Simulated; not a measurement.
# AlNH₃ (doublet): correlated methods under varied settings at a displaced geometry (v2)

Aim: run AlNH₃ (doublet) at one geometry under a spread of methods and options, and see what each costs and gives.

Program: an electronic-structure code, Gaussian basis. Level of theory: the settings change from run to run. These are calculated values, not measurements.

24 further runs of the same task are left out: 3 for a known fault of the program, 11 that didn't finish, 10 set aside as unsound or not needed.

## 1. The system

The geometry is a PBE0/def2-TZVP stationary point (not a proven minimum) with its atoms shifted at random (size 0.100 Å).

5 atoms, charge 0, spin multiplicity 2.

Atoms are counted from 1 here; the program's logs count them from 0.

Bond lengths: Al1–N2 1.771 Å, Al1–H3 1.588 Å, N2–H4 0.941 Å, N2–H5 1.150 Å. Angles: N2–Al1–H3 115.6°, Al1–N2–H4 124.8°, Al1–N2–H5 124.5°, H4–N2–H5 107.5°.

## 2. CCSD on ROHF/def2-SVP

Contents of in.yaml:

```yaml
crystal:
  periodic: [false, false, false]
  atoms:
    - {symbol: Al, position_ang: [0.057088, -0.102052, 0.646356]}
    - {symbol: N, position_ang: [-0.107786, 0.097858, -1.105542]}
    - {symbol: H, position_ang: [-0.031166, 1.234377, 1.499761]}
    - {symbol: H, position_ang: [0.051943, 0.899715, -1.572104]}
    - {symbol: H, position_ang: [-0.051116, -0.762150, -1.866935]}
basis:
  gaussian: {orbitals: def2-SVP}
magnetization: {spin_polarized: false, initial_magnetization: 1}
correlation: {method: ccsd, electrons: all}
scf: {omitted_lower_state_checks: [cluster_reference]}
```

Run with:

```sh
$ dft run in.yaml --threads 1 --pin off --events-out ev --progress --plain --max-ram 2393MiB
```

What it wrote:

```text
Functional definition: HF
  name "HF"
  cite "Fock, Z. Phys. 61, 126 (1930) doi:10.1007/BF01340294"
  parent pbe
  exchange = exact_x
  correlation = 0
these checks for a lower state are left out or cut short: cluster_reference
455 factors; integrals over basis functions are off by at most 1.3e-3 eV
mean field evaluation 1: about -8105.1259 eV, gradient 3.3e1 eV
mean field evaluation 2: about -8105.1287 eV, gradient 3.3e1 eV
mean field evaluation 4: about -8108.0234 eV, gradient 2.2e0 eV
mean field evaluation 8: about -8108.0725 eV, gradient 1.0e-4 eV
mean field -8108.07251788 eV, -297.9661691830 hartree, gradient 1.4e-6 eV, S^2 0.750000; 0 other end points of the search recorded, 0 dependent functions left out
reference -8108.07251788 eV, -297.9661691830 hartree; 12, 11 occupied and 35, 36 virtual orbitals, 455 factors
second order -6.47260347 eV of doubles, -0.01267074 eV of singles
cycle   1  -6.81344107 eV  change   -3.3e-1 eV  update   6.8e-2
cycle   2  -7.02464544 eV  change   -2.1e-1 eV  update   2.5e-2
cycle   3  -7.08574402 eV  change   -6.1e-2 eV  update   1.5e-2
cycle   4  -7.08218163 eV  change    3.6e-3 eV  update   5.4e-3
cycle   5  -7.08144630 eV  change    7.4e-4 eV  update   2.3e-3
cycle   6  -7.08144654 eV  change   -2.4e-7 eV  update   7.5e-4
cycle   7  -7.08142055 eV  change    2.6e-5 eV  update   2.8e-4
cycle   8  -7.08149492 eV  change   -7.4e-5 eV  update   1.3e-4
cycle   9  -7.08150706 eV  change   -1.2e-5 eV  update   5.8e-5
cycle  10  -7.08150575 eV  change    1.3e-6 eV  update   2.2e-5
Total energy: -8115.15402363 eV, -298.2264097194 hartree
Checks for a lower state left out: cluster_reference
```

It took 6.5 s on 1 thread of Intel Xeon at 2.50GHz, shared host.

From the report: correlation -7.0815 eV; T1 0.014; largest double amplitude 0.04.

## 3. CCSD(T) on ROHF/cc-pVDZ

in.yaml: that of step 2 with these lines changed.

```diff
@@ -9,5 +9,5 @@
 basis:
-  gaussian: {orbitals: def2-SVP}
+  gaussian: {orbitals: cc-pVDZ, point_charges: [{charge: 0.50, position_ang: [2.733, 0.575, -0.397]}]}
 magnetization: {spin_polarized: false, initial_magnetization: 1}
-correlation: {method: ccsd, electrons: all}
-scf: {omitted_lower_state_checks: [cluster_reference]}
+correlation: {method: ccsd_t, electrons: all}
+output: {forces: true}
```

Same command.

What it wrote, shortened:

```text
Functional definition: HF
  name "HF"
  cite "Fock, Z. Phys. 61, 126 (1930) doi:10.1007/BF01340294"
  parent pbe
[...]
447 factors; integrals over basis functions are off by at most 1.2e-3 eV
[...]
mean field -8111.32636191 eV, -298.0857457456 hartree, gradient 7.9e-6 eV, S^2 0.750000; 1 other end points of the search recorded, 0 dependent functions left out
determinant -8111.32636191 eV, -298.0857457456 hartree, with singles and doubles -8118.41216576 eV, -298.3461442342 hartree
determinant -8108.70975890 eV, -297.9895873586 hartree, with singles and doubles -8116.02725634 eV, -298.2585004297 hartree
reference -8111.32636191 eV, -298.0857457456 hartree; 12, 11 occupied and 35, 36 virtual orbitals, 447 factors
second order -6.45615802 eV of doubles, -0.01507390 eV of singles
cycle   1  -7.08589348 eV  change   -9.0e-5 eV  update   9.9e-4
[...]
cycle  10  -7.08596731 eV  change   -2.0e-7 eV  update   5.3e-7
perturbative correction -0.18798803 eV, -0.0069084326 hartree
[...]
Total energy: -8118.60031724 eV, -298.3530586737 hartree
Atom 0 at     0.057088    -0.102052     0.646356 Å, force    -0.275650    -0.535523     1.028439 eV/Å
Atom 1 at    -0.107786     0.097858    -1.105542 Å, force     0.134662    -6.582212    -1.153565 eV/Å
Atom 2 at    -0.031166     1.234377     1.499761 Å, force     0.108433     0.234636     0.046996 eV/Å
Atom 3 at     0.051943     0.899715    -1.572104 Å, force     0.336241     4.104475    -2.487048 eV/Å
Atom 4 at    -0.051116    -0.762150    -1.866935 Å, force    -0.231838     2.825207     2.620116 eV/Å
Dipole moment:    -0.169993    -0.107131    -0.287935 e Å
```

Wall time 52 s (1 thread of Intel Xeon at 2.50GHz, shared host).

From the report: correlation -7.2740 eV; T1 0.016; largest double amplitude 0.04.

## 4. CASSCF(3,5)/cc-pVDZ

in.yaml: that of step 3 with these lines changed.

```diff
@@ -9,5 +9,4 @@
 basis:
-  gaussian: {orbitals: cc-pVDZ, point_charges: [{charge: 0.50, position_ang: [2.733, 0.575, -0.397]}]}
+  gaussian: {orbitals: cc-pVDZ}
 magnetization: {spin_polarized: false, initial_magnetization: 1}
-correlation: {method: ccsd_t, electrons: all}
-output: {forces: true}
+correlation: {active_space: {window: {electrons: 3, orbitals: 5}}}
```

Launched as before.

What it wrote:

```text
Functional definition: HF
  name "HF"
  cite "Fock, Z. Phys. 61, 126 (1930) doi:10.1007/BF01340294"
  parent pbe
  exchange = exact_x
  correlation = 0
447 factors; integrals over basis functions are off by at most 1.2e-3 eV
mean field evaluation 1: about -8108.3234 eV, gradient 3.3e1 eV
mean field evaluation 2: about -8108.3573 eV, gradient 3.3e1 eV
mean field evaluation 4: about -8111.3017 eV, gradient 2.3e0 eV
mean field evaluation 8: about -8111.3641 eV, gradient 8.7e-2 eV
mean field -8111.36415678 eV, -298.0871346816 hartree, gradient 1.4e-6 eV, S^2 0.750000; 0 other end points of the search recorded, 0 dependent functions left out
reference -8111.36415678 eV, -298.0871346816 hartree; 12, 11 occupied and 35, 36 virtual orbitals, 447 factors
state -8112.15313039 eV, -298.1161289270 hartree
Total energy: -8112.15313039 eV, -298.1161289270 hartree
```

It took 7.6 s on 1 thread of Intel Xeon at 2.50GHz, shared host.

From the report: 50 determinants; active occupations 1.97, 1.00, 0.03, 0.00, 0.00.

## 5. BCCD on UHF/6-31G*

in.yaml: that of step 4 with these lines changed.

```diff
@@ -9,4 +9,6 @@
 basis:
-  gaussian: {orbitals: cc-pVDZ}
-magnetization: {spin_polarized: false, initial_magnetization: 1}
-correlation: {active_space: {window: {electrons: 3, orbitals: 5}}}
+  gaussian: {orbitals: "6-31G*"}
+magnetization: {spin_polarized: true, initial_magnetization: 1}
+correlation: {method: bccd, electrons: outside_noble_gas, diis_vectors: 1}
+accuracy: high
+scf: {lower_state_search: off}
```

The command is unchanged.

What it wrote, shortened:

```text
Functional definition: HF
  name "HF"
  cite "Fock, Z. Phys. 61, 126 (1930) doi:10.1007/BF01340294"
  parent pbe
[...]
817 factors; integrals over basis functions are off by at most 3.5e-9 eV
[...]
mean field -8110.80504274 eV, -298.0665876196 hartree, gradient 2.4e-8 eV, S^2 0.754097; 0 other end points of the search recorded, 0 dependent functions left out
6 core orbitals not correlated: weight in the atoms' cores, before any rotation towards them, 1.000 or more for the frozen orbitals, at most 0.000 for the correlated occupied ones
reference -8110.80504274 eV, -298.0665876196 hartree; 6, 5 occupied and 28, 29 virtual orbitals, 817 factors
second order -5.69421632 eV of doubles, -0.00000000 eV of singles
cycle   1  -6.00399695 eV  change   -3.1e-1 eV  update   6.9e-2
[...]
cycle  46  -6.24676799 eV  change   2.2e-11 eV  update  9.4e-10
Total energy: -8117.05181073 eV, -298.2961521088 hartree
Checks for a lower state left out: stability, starts, cluster_reference, orbital_swaps, neighbouring_geometries, increment
```

It took 16 s on 1 thread of Intel Xeon at 2.50GHz, shared host.

From the report: ⟨S²⟩ of the determinant 0.754 (pure doublet: 0.75); correlation -6.2468 eV; largest double amplitude 0.04.

## 6. BCCD on UHF/cc-pVDZ

in.yaml: that of step 5 with these lines changed.

```diff
@@ -9,6 +9,4 @@
 basis:
-  gaussian: {orbitals: "6-31G*"}
+  gaussian: {orbitals: cc-pVDZ}
 magnetization: {spin_polarized: true, initial_magnetization: 1}
-correlation: {method: bccd, electrons: outside_noble_gas, diis_vectors: 1}
-accuracy: high
-scf: {lower_state_search: off}
+correlation: {method: bccd, electrons: outside_noble_gas}
```

Same command.

What it wrote, shortened:

```text
Functional definition: HF
  name "HF"
  cite "Fock, Z. Phys. 61, 126 (1930) doi:10.1007/BF01340294"
  parent pbe
[...]
447 factors; integrals over basis functions are off by at most 1.2e-3 eV
[...]
mean field -8111.38949339 eV, -298.0880657850 hartree, gradient 2.6e-6 eV, S^2 0.754502; 1 other end points of the search recorded, 0 dependent functions left out
determinant -8111.38949339 eV, -298.0880657850 hartree, with singles and doubles -8118.20338393 eV, -298.3384716435 hartree
determinant -8108.29817929 eV, -297.9744620870 hartree, with singles and doubles -8115.20376704 eV, -298.2282377559 hartree
6 core orbitals not correlated: weight in the atoms' cores, before any rotation towards them, 1.000 or more for the frozen orbitals, at most 0.000 for the correlated occupied ones
reference -8111.38949339 eV, -298.0880657850 hartree; 6, 5 occupied and 35, 36 virtual orbitals, 447 factors
second order -6.19739163 eV of doubles, -0.00000000 eV of singles
cycle   1  -6.79921977 eV  change    1.5e-2 eV  update   6.8e-3
[...]
cycle   9  -6.80108057 eV  change    9.5e-7 eV  update   6.6e-6
Total energy: -8118.19057397 eV, -298.3380008860 hartree
```

Run time: 12 s. Hardware: 1 thread of Intel Xeon at 2.50GHz, shared host.

From the report: ⟨S²⟩ of the determinant 0.755 (pure doublet: 0.75); correlation -6.8011 eV; largest double amplitude 0.04.

## 7. The runs in one table

Where basis and cores are those of an earlier UCCSDT(Q)/cc-pVDZ run (-8118.4129 eV), and the state is the same kind, the miss against it is given.

| level | correlated | functions | energy (eV) | from UCCSDT(Q) (meV) | time |
| --- | --- | --- | --- | --- | --- |
| CCSD on ROHF/def2-SVP | all | 47 | -8115.1540 |  | 6.5 s |
| CCSD(T) on ROHF/cc-pVDZ (beside a point charge) | all | 47 | -8118.6003 |  | 52 s |
| CASSCF(3,5)/cc-pVDZ |  | 47 | -8112.1531 | 6259.7 | 7.6 s |
| BCCD on UHF/6-31G* | outside noble gas | 40 | -8117.0518 |  | 16 s |
| BCCD on UHF/cc-pVDZ | outside noble gas | 47 | -8118.1906 | 222.3 | 12 s |

## 8. Summary of results

```
quantity                                                  value
    runs                                                      5
quickest                           CCSD on ROHF/def2-SVP, 6.5 s
 slowest  CCSD(T) on ROHF/cc-pVDZ (beside a point charge), 52 s
```

What this shows: Total energies in different bases, with other cores or another treatment of relativity can't be set against each other. CCSD(T) on ROHF/cc-pVDZ (beside a point charge) took 8 times as long as CCSD on ROHF/def2-SVP; the jobs differ in more than the method. Hartree-Fock, CASSCF and CASCI lack dynamic correlation by design.
